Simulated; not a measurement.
We consider wurtzite MgTe, described by r²SCAN (PAW).

Total energies, extrapolated to zero smearing (they compare only within this program, potentials and cutoff):

```csv
system,energy (eV/atom)
"wurtzite MgTe, relaxed",-4461.6765
hcp Mg,-1926.4081
trigonal Te,-6994.8233
```

Work out the enthalpy of formation per atom.

ΔH_f ≈ ΔE = -4461.6765 − [1 × (-1926.4081) + 1 × (-6994.8233)]/2 = -1.061 eV/atom (0 K, no vibrations). The reference value is -1.08 eV/atom (measured, 298 K, not corrected to a static lattice; as tabulated in Zhang et al. (2018), doi:10.1038/s41524-018-0065-z), a difference of +0.019 eV/atom.

Spin–orbit coupling is left out; its size isn't shown.

The PAW data were made under PBE.

Note: an element that serves as reference has a cell well above its measured volume.

The program is a code for electronic structure.
